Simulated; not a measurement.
**Data sheet: ScCuO2 (DFT)**

ScCuO$_{2}$:
Space group R-3m, hexagonal axes (No. 166); a = 3.2022 Å, b = 3.2022 Å, c = 16.9327 Å, α = 90.00°, β = 90.00°, γ = 120.00°

```csv
atom,site,symmetry,x,y,z
Sc,3b,-3m,0.0000,0.0000,0.5000
Cu,3a,-3m,0.0000,0.0000,0.0000
O,6c,3m,0.0000,0.0000,0.1070
```
(The calculation used a cell of 4 atoms; values per cell refer to that cell.)

Space group R-3m (No. 166); conventional cell a = b = 3.202 Å, c = 16.933 Å, α = β = 90.00°, γ = 120.00°.

Method: PBEsol (plane waves, PAW). The cell and atoms are relaxed at this level. Other levels are named where they apply.

**Cell and energy**

```yaml
volume_per_atom: 12.53 Å³
density: 4.65 g/cm³
Formation energy from the elements (no fitted shifts): -2.38 eV/atom
```

**Electronic structure**

```yaml
band_gap: 2.19 eV (direct)
valence_band_maximum: at L
conduction_band_minimum: at L (3 equivalent valleys)
electron_effective_mass: 0.32, 0.95, 2.0 mₑ (principal values)
HSE06 gap on the PBEsol cell: 3.59 eV
```

**Mechanics**

```yaml
Bulk modulus (Birch–Murnaghan fit): 141 GPa
Pressure derivative B′: 3.9
```

Measured values beside these (the calculation is for a static lattice, so differences also hold thermal and zero-point effects unless the basis says static lattice):

```tsv
quantity	measured	PBEsol	basis and source
gap (eV)	3.93	2.19; HSE06 3.59	optical gap; temperature not stated; as given in Xiaoming Wang, Weiwei Meng, Yanfa Yan, Journal of Applied Physics (2017), arXiv:1706.03877
```

The workflow started from a Materials Project entry (that database holds measured and hypothetical structures alike); the Crystallography Open Database files this formula in space group No. 166, but the cells were not matched. Its standing as an ambient phase is unchecked. Symmetry was held in the PBEsol relaxation; whether a distortion lowers the energy is not shown. The run is not spin-polarised. No Hubbard U is applied. The references are the lowest solids computed at this level, not always the standard phases (solids in place of the gases).

Potentials: the later of the program's two PAW sets.
